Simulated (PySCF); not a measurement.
**Changing the system itself: AlN (triplet)**

Aim: change spin, charge, geometry, field or solvent of AlN (triplet), one at a time, and compare with the base run.

Computed with PySCF 2.14.0. Level: method and basis as typed in the scripts.

4 further runs of the same task are left out: 4 that didn't finish.

## 1. Where the work starts

AlN (triplet): 2 atoms, charge 0, spin multiplicity 3.

Bond lengths: Al1–N2 1.915 Å.

## 2. Base script

File input.py:

```python
from pyscf import gto, dft

mol = gto.M(
    atom='Al 0 0 0; N 0 0 1.915',
    basis='crenbl',
    ecp={'Al': 'crenbl', 'N': 'crenbl'},
    charge=0,
    spin=2,
    verbose=4,
)
mf = dft.UKS(mol, xc='m06')
mf.kernel()
mf.dip_moment()
print('orbital energies (hartree):', [e[max(0, n-3):n+3].round(4) for e, n in zip(mf.mo_energy, mol.nelec)])
```

Run with:

```bash
$ python input.py
```

The log of this run is left out.

It gives: E(SCF) = -11.745893 Eh, ⟨S²⟩ = 2.036, μ = 2.69 D.

The bond length is a typed value, not an optimised one. The triplet is typed in the script; nothing here shows that it is the ground state.

## 3. Charge +1 (quartet)

Edit 1 changes charge: 0 → 1; spin (2S): 2 → 3.

input.py, as its differences from that of step 2:

```diff
@@ -6,4 +6,4 @@
     ecp={'Al': 'crenbl', 'N': 'crenbl'},
-    charge=0,
-    spin=2,
+    charge=1,
+    spin=3,
     verbose=4,
```

Run with:

```bash
$ python input.py
```

Standard output:

```text
PySCF version 2.14.0

[INPUT] verbose = 4
[INPUT] num. atoms = 2
[INPUT] num. electrons = 7
[INPUT] charge = 1
[INPUT] spin (= nelec alpha-beta = 2S) = 3
[INPUT] symmetry False subgroup None
[INPUT] Mole.unit = angstrom
[INPUT] Symbol           X                Y                Z      unit          X                Y                Z       unit  Magmom
[INPUT]  1 Al     0.000000000000   0.000000000000   0.000000000000 AA    0.000000000000   0.000000000000   0.000000000000 Bohr   0.0
[INPUT]  2 N      0.000000000000   0.000000000000   1.915000000000 AA    0.000000000000   0.000000000000   3.618825528542 Bohr   0.0

nuclear repulsion = 4.14499120825065
number of shells = 16
number of NR pGTOs = 32
number of NR cGTOs = 32
basis = crenbl
ecp = {'Al': 'crenbl', 'N': 'crenbl'}

******** <class 'pyscf.dft.uks.UKS'> ********
method = UKS
initial guess = minao
damping factor = 0
level_shift factor = 0
DIIS = <class 'pyscf.scf.diis.CDIIS'>
diis_start_cycle = 1
diis_space = 8
diis_damp = 0
SCF conv_tol = 1e-09
SCF conv_tol_grad = None
SCF max_cycles = 50
direct_scf = True
direct_scf_tol = 1e-13
number electrons alpha = 5  beta = 2
XC library pyscf.dft.libxc version 7.0.0
    S. Lehtola, C. Steigemann, M. J.T. Oliveira, and M. A.L. Marques.,  SoftwareX 7, 1–5 (2018)
XC functionals = m06
    Y. Zhao and D. G. Truhlar.,  Theor. Chem. Acc. 120, 215 (2008)
    Y. Zhao and D. G. Truhlar.,  Theor. Chem. Acc. 120, 215 (2008)
radial grids:
    Treutler-Ahlrichs [JCP 102, 346 (1995); DOI:10.1063/1.469408] (M4) radial grids

becke partition: Becke, JCP 88, 2547 (1988); DOI:10.1063/1.454033
pruning grids: <function nwchem_prune>
grids dens level: 3
symmetrized grids: False
atomic radii adjust function: <function treutler_atomic_radii_adjust>
small_rho_cutoff = 0
Set gradient conv threshold to 3.16228e-05
tot grids = 33088
init E= -6.46933314226358
[... the frontier-level lines of each cycle are left out ...]

cycle= 1 E= -11.4070769202464  delta_E= -4.94  |g|= 0.248  |ddm|= 1.39
cycle= 2 E= -11.4385080011738  delta_E= -0.0314  |g|= 0.113  |ddm|= 0.553
cycle= 3 E= -11.4402351237814  delta_E= -0.00173  |g|= 0.0954  |ddm|= 0.239
cycle= 4 E= -11.4470565282133  delta_E= -0.00682  |g|= 0.0156  |ddm|= 0.142
cycle= 5 E= -11.4476563064781  delta_E= -0.0006  |g|= 0.00805  |ddm|= 0.0783
cycle= 6 E= -11.44776376151  delta_E= -0.000107  |g|= 0.00207  |ddm|= 0.0239
cycle= 7 E= -11.4477713019744  delta_E= -7.54e-06  |g|= 0.00128  |ddm|= 0.00665
cycle= 8 E= -11.4477738634477  delta_E= -2.56e-06  |g|= 0.000234  |ddm|= 0.0036
cycle= 9 E= -11.4477739951928  delta_E= -1.32e-07  |g|= 5.97e-05  |ddm|= 0.00105
cycle= 10 E= -11.4477739982972  delta_E= -3.1e-09  |g|= 9.44e-06  |ddm|= 0.000205
cycle= 11 E= -11.4477739983718  delta_E= -7.47e-11  |g|= 1.84e-06  |ddm|= 2.31e-05
Extra cycle  E= -11.447773998374  delta_E= -2.2e-12  |g|= 1.77e-06  |ddm|= 9.28e-06
converged SCF energy = -11.447773998374  <S^2> = 3.768174  2S+1 = 4.0090767

WARN: System has nonzero charge 1; the dipole moment is origin-dependent.
Location of origin: [0. 0. 0.]

Dipole moment(X, Y, Z, Debye): -0.00000, -0.00000,  0.32725
orbital energies (hartree): [array([-0.6251, -0.6251, -0.5215, -0.2791, -0.2791, -0.2096]), array([-0.9462, -0.5625, -0.3954, -0.3954, -0.385 ])]
```

Run time: 3 s. Hardware: 1 thread, shared host.

Result: E(SCF) = -11.447774 Eh (+8.1122 eV from the base), 11 cycles, ⟨S²⟩ = 3.768.

The dipole of an ion depends on the origin.

## 4. Lengths in bohr

Edit 2 changes length unit: angstrom → bohr; bond length: 1.915 Å → 1.915 bohr.

input.py, as its differences from that of step 2:

```diff
@@ -8,2 +8,3 @@
     spin=2,
+    unit='bohr',
     verbose=4,
```

Run with:

```bash
$ python input.py
```

Standard output:

```text
[... 4 set-up lines left out, the same as in an earlier log ...]
[INPUT] num. electrons = 8
[INPUT] charge = 0
[INPUT] spin (= nelec alpha-beta = 2S) = 2
[... 1 set-up line left out, the same as in an earlier log ...]
[INPUT] Mole.unit = bohr
[... 2 set-up lines left out, the same as in an earlier log ...]
[INPUT]  2 N      0.000000000000   0.000000000000   1.013374358912 AA    0.000000000000   0.000000000000   1.915000000000 Bohr   0.0
[... 1 set-up line left out, the same as in an earlier log ...]
nuclear repulsion = 7.83289817232376
[... 20 set-up lines left out, the same as in an earlier log ...]
number electrons alpha = 5  beta = 3
[... 16 set-up lines left out, the same as in an earlier log ...]
init E= -5.00893013562764
[... the frontier-level lines of each cycle are left out ...]

cycle= 1 E= -10.5077441593639  delta_E= -5.5  |g|= 0.678  |ddm|= 1.88

cycle= 2 E= -8.35363825418496  delta_E= 2.15  |g|=  1.7  |ddm|= 39.2

cycle= 3 E= -10.3899442538524  delta_E= -2.04  |g|= 0.456  |ddm|= 13.7

cycle= 4 E= -10.7218933235616  delta_E= -0.332  |g|=  0.2  |ddm|=   26

cycle= 5 E= -10.466550609326  delta_E= 0.255  |g|= 0.399  |ddm|= 14.6

cycle= 6 E= -10.7481912745402  delta_E= -0.282  |g|= 0.108  |ddm|= 14.5
cycle= 7 E= -10.7546638082005  delta_E= -0.00647  |g|= 0.0409  |ddm|= 0.68

cycle= 8 E= -10.7562684309194  delta_E= -0.0016  |g|= 0.0109  |ddm|= 0.281

cycle= 9 E= -10.7563097922703  delta_E= -4.14e-05  |g|= 0.00335  |ddm|= 0.0254

cycle= 10 E= -10.75631455049  delta_E= -4.76e-06  |g|= 0.00267  |ddm|= 0.0169

cycle= 11 E= -10.7563173699982  delta_E= -2.82e-06  |g|= 0.000863  |ddm|= 0.0139

cycle= 12 E= -10.7563178026412  delta_E= -4.33e-07  |g|= 0.000107  |ddm|= 0.00403

cycle= 13 E= -10.7563178161495  delta_E= -1.35e-08  |g|= 2.09e-05  |ddm|= 0.00043

cycle= 14 E= -10.7563178162863  delta_E= -1.37e-10  |g|= 8e-06  |ddm|= 4.35e-05

Extra cycle  E= -10.7563178162222  delta_E= 6.41e-11  |g|= 1.42e-05  |ddm|= 8.86e-05
converged SCF energy = -10.7563178162222  <S^2> = 2.0069009  2S+1 = 3.0045971
Dipole moment(X, Y, Z, Debye):  0.00000, -0.00000, -2.81844
orbital energies (hartree): [array([-0.3589, -0.2968, -0.1992, -0.007 , -0.007 ,  0.041 ]), array([-0.6707, -0.3098, -0.3098, -0.252 , -0.0078,  0.0284])]
```

It took 3.5 s on 1 thread, shared host.

The length unit (bohr) was meant as a poor choice, so the numbers below may not describe AlN (triplet) as the base run means it. This run: E(SCF) = -10.756318 Eh, 14 cycles, ⟨S²⟩ = 2.007, μ = 2.82 D.

## 5. Electric field 0.01 a.u.

Edit 3 changes electric field: none → 0.01 a.u.

input.py, as its differences from that of step 2:

```diff
@@ -11,2 +11,7 @@
 mf = dft.UKS(mol, xc='m06')
+field = 0.01  # electric field along z, atomic units
+h = mf.get_hcore() + field*mol.intor('int1e_r')[2]
+mf.get_hcore = lambda *args: h
+e_nuc = mol.energy_nuc() - field*mol.atom_charges() @ mol.atom_coords()[:, 2]
+mf.energy_nuc = lambda *args: e_nuc
 mf.kernel()
```

Run with:

```bash
$ python input.py
```

Standard output:

```text
[... 51 set-up lines left out, the same as in an earlier log ...]
init E= -6.47006322359874
[... the frontier-level lines of each cycle are left out ...]

cycle= 1 E= -11.681005851743  delta_E= -5.21  |g|= 0.251  |ddm|= 1.34
cycle= 2 E= -11.1536256279608  delta_E= 0.527  |g|= 0.887  |ddm|= 1.04
cycle= 3 E= -11.731841349272  delta_E= -0.578  |g|= 0.0566  |ddm|= 0.767
cycle= 4 E= -11.7371838430086  delta_E= -0.00534  |g|= 0.0243  |ddm|= 0.142
cycle= 5 E= -11.7379246206731  delta_E= -0.000741  |g|= 0.0133  |ddm|= 0.0479
cycle= 6 E= -11.7383373461505  delta_E= -0.000413  |g|= 0.00341  |ddm|= 0.0577
cycle= 7 E= -11.7383590872829  delta_E= -2.17e-05  |g|= 0.000898  |ddm|= 0.0101
cycle= 8 E= -11.7383604322942  delta_E= -1.35e-06  |g|= 0.000219  |ddm|= 0.00259
cycle= 9 E= -11.7383605646653  delta_E= -1.32e-07  |g|= 6.9e-05  |ddm|= 0.000872
cycle= 10 E= -11.7383606028648  delta_E= -3.82e-08  |g|= 4.7e-05  |ddm|= 0.00032
cycle= 11 E= -11.7383606270653  delta_E= -2.42e-08  |g|= 4.77e-05  |ddm|= 0.000187
cycle= 12 E= -11.7383605303941  delta_E= 9.67e-08  |g|= 4.52e-05  |ddm|= 0.000769
cycle= 13 E= -11.7383601106701  delta_E= 4.2e-07  |g|= 3.7e-05  |ddm|= 0.00449
cycle= 14 E= -11.7383599428417  delta_E= 1.68e-07  |g|= 3.08e-05  |ddm|= 0.00413
cycle= 15 E= -11.7383599404943  delta_E= 2.35e-09  |g|= 4.38e-05  |ddm|= 0.000139
cycle= 16 E= -11.7383599337665  delta_E= 6.73e-09  |g|= 6.06e-06  |ddm|= 0.00107
cycle= 17 E= -11.7383599337903  delta_E= -2.38e-11  |g|= 2.71e-06  |ddm|= 1.37e-05
Extra cycle  E= -11.7383599337855  delta_E= 4.84e-12  |g|= 3.66e-06  |ddm|= 4.73e-06
converged SCF energy = -11.7383599337855  <S^2> = 2.0486616  2S+1 = 3.0322675
Dipole moment(X, Y, Z, Debye):  0.00000, -0.00000, -1.12733
orbital energies (hartree): [array([-0.3052, -0.2777, -0.2551, -0.0635, -0.0565,  0.0143]), array([-0.6487, -0.2987, -0.2074, -0.1208, -0.1165, -0.0317])]
```

Run time: 4 s. Hardware: 1 thread, shared host.

Result: E(SCF) = -11.738360 Eh (+0.2050 eV from the base), ⟨S²⟩ = 2.049, μ = 1.13 D.

## 6. Bond 2.873 Å

Edit 4 changes bond length: 1.915 Å → 2.873 Å.

input.py, as its differences from that of step 2:

```diff
@@ -3,3 +3,3 @@
 mol = gto.M(
-    atom='Al 0 0 0; N 0 0 1.915',
+    atom='Al 0 0 0; N 0 0 2.873',
     basis='crenbl',
```

Run with:

```bash
$ python input.py
```

Standard output:

```text
[... 11 set-up lines left out, the same as in an earlier log ...]
[INPUT]  2 N      0.000000000000   0.000000000000   2.873000000000 AA    0.000000000000   0.000000000000   5.429183155875 Bohr   0.0
[... 1 set-up line left out, the same as in an earlier log ...]
nuclear repulsion = 2.76284655892795
[... 37 set-up lines left out, the same as in an earlier log ...]
init E= -6.36665391925621
[... the frontier-level lines of each cycle are left out ...]

cycle= 1 E= -11.6457761796893  delta_E= -5.28  |g|= 0.252  |ddm|= 1.11
cycle= 2 E= -10.7917022718009  delta_E= 0.854  |g|= 1.03  |ddm|= 1.28
cycle= 3 E= -11.6882537376967  delta_E= -0.897  |g|= 0.103  |ddm|= 0.932
cycle= 4 E= -11.7006507318881  delta_E= -0.0124  |g|= 0.0324  |ddm|= 0.156
cycle= 5 E= -11.7034397607681  delta_E= -0.00279  |g|= 0.0214  |ddm|= 0.127
cycle= 6 E= -11.703942035747  delta_E= -0.000502  |g|= 0.0136  |ddm|= 0.0427
cycle= 7 E= -11.7043899879793  delta_E= -0.000448  |g|= 0.00548  |ddm|= 0.0647
cycle= 8 E= -11.7044248114392  delta_E= -3.48e-05  |g|= 0.00222  |ddm|= 0.0144
cycle= 9 E= -11.7044325703941  delta_E= -7.76e-06  |g|= 0.0013  |ddm|= 0.00916
cycle= 10 E= -11.7044348369586  delta_E= -2.27e-06  |g|= 0.000304  |ddm|= 0.00398
cycle= 11 E= -11.7044349949358  delta_E= -1.58e-07  |g|= 6.13e-05  |ddm|= 0.00152
cycle= 12 E= -11.7044349969218  delta_E= -1.99e-09  |g|= 1.77e-05  |ddm|= 0.000109
cycle= 13 E= -11.7044349975474  delta_E= -6.26e-10  |g|= 5.54e-06  |ddm|= 8.71e-05
Extra cycle  E= -11.7044349975496  delta_E= -2.19e-12  |g|= 5.17e-06  |ddm|= 1.5e-05
converged SCF energy = -11.7044349975496  <S^2> = 2.2647145  2S+1 = 3.1715703
Dipole moment(X, Y, Z, Debye): -0.00000,  0.00000, -3.63678
orbital energies (hartree): [array([-0.2738, -0.2738, -0.2562, -0.0448, -0.0363, -0.0363]), array([-0.5602, -0.3354, -0.1562, -0.0861, -0.0861, -0.036 ])]
```

It took 3.5 s on 1 thread, shared host.

Result: E(SCF) = -11.704435 Eh (+1.1281 eV from the base), 13 cycles, ⟨S²⟩ = 2.265, μ = 3.64 D.

## 7. All runs together

```
                          run  E(SCF) (hartree)  from base (eV)  cycles  gap, α spin (eV)  SCF dipole (D)
                         base        -11.745893               0      20              5.16            2.69
          charge +1 (quartet)        -11.447774         +8.1122      11              6.60             n/a
lengths in bohr (poor choice)        -10.756318  not comparable      14              5.23            2.82
     electric field 0.01 a.u.        -11.738360         +0.2050      17              5.21            1.13
                 bond 2.873 Å        -11.704435         +1.1281      13              5.75            3.64
```

In words: The largest comparable shift of the SCF energy, +1.128 eV, comes with the run “bond 2.873 Å”. At the SCF level, going to the quartet with one electron fewer costs 8.11 eV at fixed geometry, which need not be the lowest ionisation. Rows marked «poor choice» come from settings spoiled on purpose.
